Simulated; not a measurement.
# CH₄AlCl: single points with varied inputs

Aim: run CH₄AlCl under a spread of inputs, and see what each costs and gives.

Method: the settings change from run to run; program: unnamed code, Gaussian basis.

### 1 The geometry

An earlier PBE0-D4 in a triple-zeta def2 set relaxation fixed the geometry.

SMILES `[AlH2][CH2]Cl`, 7 atoms, charge 0, spin multiplicity 1.

Atoms are counted from 1 here; the program's logs count them from 0.

Bond lengths: Al1–C2 1.969 Å, Al1–H4 1.580 Å, Al1–H5 1.589 Å, C2–Cl3 1.792 Å, C2–H6 1.093 Å, C2–H7 1.093 Å. Angles: C2–Al1–H4 120.8°, C2–Al1–H5 117.2°, H4–Al1–H5 122.1°, Al1–C2–Cl3 111.8°, Al1–C2–H6 112.1°, Al1–C2–H7 112.1°, Cl3–C2–H6 107.2°, Cl3–C2–H7 107.2°, H6–C2–H7 106.2°.

### 2 B2GP-PLYP/6-31++G**

File in.yaml:

```yaml
crystal:
  periodic: [false, false, false]
  atoms:
    - {symbol: Al, position_ang: [-0.694876, 0.291752, -0.826383]}
    - {symbol: C, position_ang: [0.584795, -0.097828, 0.618546]}
    - {symbol: Cl, position_ang: [0.553076, -1.826617, 1.088250]}
    - {symbol: H, position_ang: [-1.575374, -0.858626, -1.458186]}
    - {symbol: H, position_ang: [-0.795842, 1.798581, -1.319838]}
    - {symbol: H, position_ang: [0.376641, 0.485090, 1.519649]}
    - {symbol: H, position_ang: [1.612879, 0.139748, 0.332363]}
basis:
  gaussian: {orbitals: "6-31++G**"}
hamiltonian: {xc: {name: B2GP-PLYP}}
```

On the command line:

```console
dft run in.yaml --threads 2 --pin off --events-out ev --progress --plain --max-ram 4352MiB
```

Output:

```text
Functional definition: B2GP-PLYP
  name "B2GP-PLYP"
  cite "Karton, Tarnopolsky, Lamère, Schatz & Martin, J. Phys. Chem. A 112, 12868 (2008) doi:10.1021/jp801805p"
  cite "Becke, Phys. Rev. A 38, 3098 (1988) doi:10.1103/PhysRevA.38.3098"
  cite "Lee, Yang & Parr, Phys. Rev. B 37, 785 (1988) doi:10.1103/PhysRevB.37.785"
  parameter a = 0.65
  parameter c = 0.36
  exchange = (1 - a)*b88_x + a*exact_x
  correlation = (1 - c)*lyp_c + c*(mp2_os + mp2_ss)
776 factors; integrals over basis functions are off by at most 1.2e-3 eV
mean field evaluation 1: about -20203.1025 eV, gradient 2.8e1 eV
mean field evaluation 2: about -20203.1344 eV, gradient 2.8e1 eV
mean field evaluation 4: about -20205.0753 eV, gradient 2.4e0 eV
mean field evaluation 8: about -20205.0938 eV, gradient 2.3e-2 eV
mean field evaluation 16: about -20205.0938 eV, gradient 2.0e-6 eV
mean field -20205.09383991 eV, -742.5235031121 hartree, gradient 2.0e-6 eV, S^2 0.000000; 0 other end points of the search recorded, 0 dependent functions left out
11 core orbitals not correlated: weight in the atoms' cores, before any rotation towards them, 1.000 or more for the frozen orbitals, at most 0.000 for the correlated occupied ones
reference -20205.09398435 eV, -742.5235084202 hartree; 9, 9 occupied and 69, 69 virtual orbitals, 776 factors
second order -10.67065047 eV of doubles, -0.00000000 eV of singles
Total energy: -20208.93541852 eV, -742.6646785222 hartree
```

It took 2.1 s on 2 threads of Arm Neoverse V1, shared host.

### 3 r2SCANh/6-31++G**

Options: relativity set to scalar.

Edit in.yaml of step 2 so:

```diff
@@ -12,2 +12,2 @@
   gaussian: {orbitals: "6-31++G**"}
-hamiltonian: {xc: {name: B2GP-PLYP}}
+hamiltonian: {xc: {name: r2SCANh}, pseudopotentials: {relativity: scalar}}
```

Launched as before.

Output:

```text
Functional definition: r2SCANh
  name "r2SCANh"
  cite "Bursch, Neugebauer, Ehlert & Grimme, J. Chem. Phys. 156, 134105 (2022) doi:10.1063/5.0086040"
  cite "Furness, Kaplan, Ning, Perdew & Sun, J. Phys. Chem. Lett. 11, 8208 (2020) doi:10.1021/acs.jpclett.0c02405"
  cite "Furness, Kaplan, Ning, Perdew & Sun, J. Phys. Chem. Lett. 11, 9248 (2020) doi:10.1021/acs.jpclett.0c03077"
  parent r2scan
  parameter a = 0.1
  parameter k0 = 0.174
  parameter k1 = 0.065
  parameter a1 = 4.9479
  exchange = (1 - a)*r2scan_x(k0 = k0, k1 = k1, a1 = a1) + a*exact_x
  correlation = r2scan_c
913 factors; their error is unknown
mean field evaluation 1: about -20257.4255 eV, gradient 4.8e1 eV
mean field evaluation 2: about -20252.1569 eV, gradient 6.2e1 eV
mean field evaluation 4: about -20263.0641 eV, gradient 1.3e0 eV
mean field evaluation 8: about -20263.0852 eV, gradient 3.6e-2 eV
mean field -20263.08522739 eV, -744.6546472941 hartree, gradient 5.4e-6 eV, S^2 0.000000; 0 other end points of the search recorded, 0 dependent functions left out
reference -20263.08525337 eV, -744.6546482489 hartree; 20, 20 occupied and 69, 69 virtual orbitals, 913 factors
Total energy: -20263.08525337 eV, -744.6546482489 hartree
Relativity: scalar
```

It took 2.8 s on 2 threads of Arm Neoverse V1, shared host.

### 4 B97/def2-TZVPP

Edit in.yaml of step 3 so:

```diff
@@ -11,3 +11,4 @@
 basis:
-  gaussian: {orbitals: "6-31++G**"}
-hamiltonian: {xc: {name: r2SCANh}, pseudopotentials: {relativity: scalar}}
+  gaussian: {orbitals: def2-TZVPP}
+hamiltonian: {xc: {name: B97}}
+output: {forces: true}
```

The command is unchanged.

Output:

```text
Functional definition: B97
  name "B97"
  cite "Becke, J. Chem. Phys. 107, 8554 (1997) doi:10.1063/1.475007"
  parameter cx = 0.1943
  parameter cx0 = 0.8094
  parameter cx1 = 0.5073
  parameter cx2 = 0.7481
  parameter css0 = 0.1737
  parameter css1 = 2.3487
  parameter css2 = -2.4868
  parameter cos0 = 0.9454
  parameter cos1 = 0.7471
  parameter cos2 = -4.5961
  exchange = spin_sum(e_x_unif_s*poly(b97_u_x, cx0, cx1, cx2)) + cx*exact_x
  correlation = spin_sum(e_c_pw_same_spin*poly(b97_u_same, css0, css1, css2))
      + integral(e_c_pw_opposite_spin*poly(b97_u_opposite, cos0, cos1, cos2))
1017 factors; their error is unknown
mean field evaluation 1: about -20214.7530 eV, gradient 4.5e1 eV
mean field evaluation 2: about -20210.4075 eV, gradient 5.8e1 eV
mean field evaluation 4: about -20219.3887 eV, gradient 1.8e0 eV
mean field evaluation 8: about -20219.3962 eV, gradient 2.3e-2 eV
mean field evaluation 16: about -20219.4208 eV, gradient 7.0e-5 eV
mean field -20219.42084306 eV, -743.0500107667 hartree, gradient 9.7e-6 eV, S^2 0.000000; 0 other end points of the search recorded, 0 dependent functions left out
the calculation of the forces begins
reference -20219.42086975 eV, -743.0500117475 hartree; 20, 20 occupied and 151, 151 virtual orbitals, 1017 factors
Total energy: -20219.42086975 eV, -743.0500117475 hartree
Atom 0 at    -0.694876     0.291752    -0.826383 Å, force    -0.091962     0.037490    -0.107421 eV/Å
Atom 1 at     0.584795    -0.097828     0.618546 Å, force     0.049731     0.353944    -0.050877 eV/Å
Atom 2 at     0.553076    -1.826617     1.088250 Å, force     0.010558    -0.424856     0.134798 eV/Å
Atom 3 at    -1.575374    -0.858626    -1.458186 Å, force    -0.000158     0.015521    -0.004223 eV/Å
Atom 4 at    -0.795842     1.798581    -1.319838 Å, force    -0.003137    -0.008434    -0.000878 eV/Å
Atom 5 at     0.376641     0.485090     1.519649 Å, force     0.007609     0.015908     0.023985 eV/Å
Atom 6 at     1.612879     0.139748     0.332363 Å, force     0.027359     0.010427     0.004615 eV/Å
Dipole moment:     0.037658     0.348627    -0.062359 e Å
```

Wall time 7 s (2 threads of Arm Neoverse V1, shared host); peak memory 0.37 GiB.

Largest force 0.446 eV/Å, dipole 1.71 D.

### 5 revPBE/def2-SVPD

Edit in.yaml of step 4 so:

```diff
@@ -11,4 +11,4 @@
 basis:
-  gaussian: {orbitals: def2-TZVPP}
-hamiltonian: {xc: {name: B97}}
+  gaussian: {orbitals: def2-SVPD}
+hamiltonian: {xc: {name: revPBE}}
 output: {forces: true}
```

Launched as before.

Output:

```text
Functional definition: revPBE
  name "revPBE"
  cite "Zhang & Yang, Phys. Rev. Lett. 80, 890 (1998) doi:10.1103/PhysRevLett.80.890"
  cite "Perdew, Burke & Ernzerhof, Phys. Rev. Lett. 77, 3865 (1996) doi:10.1103/PhysRevLett.77.3865"
  parameter kappa = 1.245
  parameter beta = 0.06672455060314922
  exchange = pbe_x(kappa = kappa, mu = beta*pi^2/3)
  correlation = pbe_c(beta = beta)
930 factors; their error is unknown
mean field evaluation 1: about -20204.9427 eV, gradient 4.7e1 eV
mean field evaluation 2: about -20194.7869 eV, gradient 7.2e1 eV
mean field evaluation 4: about -20210.5864 eV, gradient 2.5e0 eV
mean field evaluation 8: about -20210.6068 eV, gradient 3.7e-2 eV
mean field evaluation 16: about -20210.5550 eV, gradient 1.4e-5 eV
mean field -20210.55500919 eV, -742.7241973817 hartree, gradient 1.4e-5 eV, S^2 0.000000; 0 other end points of the search recorded, 0 dependent functions left out
the calculation of the forces begins
reference -20210.55507754 eV, -742.7241998934 hartree; 20, 20 occupied and 83, 83 virtual orbitals, 930 factors
Total energy: -20210.55507754 eV, -742.7241998934 hartree
Atom 0 at    -0.694876     0.291752    -0.826383 Å, force    -0.143708     0.071132    -0.170875 eV/Å
Atom 1 at     0.584795    -0.097828     0.618546 Å, force    -0.202405     0.085809    -0.236267 eV/Å
Atom 2 at     0.553076    -1.826617     1.088250 Å, force     0.023411    -0.697402     0.227649 eV/Å
Atom 3 at    -1.575374    -0.858626    -1.458186 Å, force    -0.122736    -0.137953    -0.093963 eV/Å
Atom 4 at    -0.795842     1.798581    -1.319838 Å, force    -0.016662     0.196830    -0.068032 eV/Å
Atom 5 at     0.376641     0.485090     1.519649 Å, force    -0.079400     0.327420     0.469253 eV/Å
Atom 6 at     1.612879     0.139748     0.332363 Å, force     0.541501     0.154163    -0.127765 eV/Å
Dipole moment:     0.034197     0.352438    -0.067197 e Å
```

Wall time 1.6 s (2 threads of Arm Neoverse V1, shared host).

Largest force 0.734 eV/Å, dipole 1.73 D.

### 6 BHLYP/def2-mTZVPP

Options: multiplicity 3, restricted open-shell orbitals, atoms shaken by 0.08 Å, the search for lower states set to off.

File in.yaml:

```yaml
crystal:
  periodic: [false, false, false]
  atoms:
    - {symbol: Al, position_ang: [-0.673654, 0.223391, -0.788946]}
    - {symbol: C, position_ang: [0.568053, -0.123995, 0.569746]}
    - {symbol: Cl, position_ang: [0.516113, -1.723459, 1.183075]}
    - {symbol: H, position_ang: [-1.624106, -0.876267, -1.352783]}
    - {symbol: H, position_ang: [-0.748559, 1.843174, -1.312157]}
    - {symbol: H, position_ang: [0.332984, 0.346247, 1.391567]}
    - {symbol: H, position_ang: [1.769464, 0.135431, 0.210404]}
basis:
  gaussian: {orbitals: def2-mTZVPP}
magnetization: {spin_polarized: false, initial_magnetization: 2}
hamiltonian: {xc: {name: BHLYP}}
scf: {lower_state_search: off}
```

The command is unchanged.

Output:

```text
Functional definition: BHLYP
  name "BHLYP"
  cite "Becke, J. Chem. Phys. 98, 1372 (1993) doi:10.1063/1.464304"
  cite "Becke, Phys. Rev. A 38, 3098 (1988) doi:10.1103/PhysRevA.38.3098"
  cite "Lee, Yang & Parr, Phys. Rev. B 37, 785 (1988) doi:10.1103/PhysRevB.37.785"
  parameter a = 0.5
  exchange = (1 - a)*b88_x + a*exact_x
  correlation = lyp_c
these checks for a lower state are left out or cut short: stability, starts, cluster_reference, orbital_swaps, neighbouring_geometries, increment
803 factors; integrals over basis functions are off by at most 1.1e-3 eV
mean field evaluation 1: about -20213.1035 eV, gradient 2.6e1 eV
mean field evaluation 2: about -20213.1421 eV, gradient 2.6e1 eV
mean field evaluation 4: about -20214.8940 eV, gradient 6.0e0 eV
mean field evaluation 8: about -20215.0710 eV, gradient 8.9e-1 eV
mean field evaluation 16: about -20215.0766 eV, gradient 4.7e-4 eV
mean field -20215.07662340 eV, -742.8903636387 hartree, gradient 5.3e-6 eV, S^2 2.000000; 0 other end points of the search recorded, 0 dependent functions left out
reference -20215.07679877 eV, -742.8903700835 hartree; 21, 19 occupied and 67, 69 virtual orbitals, 803 factors
Total energy: -20215.07679877 eV, -742.8903700835 hartree
Checks for a lower state left out: stability, starts, cluster_reference, orbital_swaps, neighbouring_geometries, increment
```

Run time: 1.8 s. Hardware: 2 threads of Arm Neoverse V1, shared host.

[end of part 1 of 2]
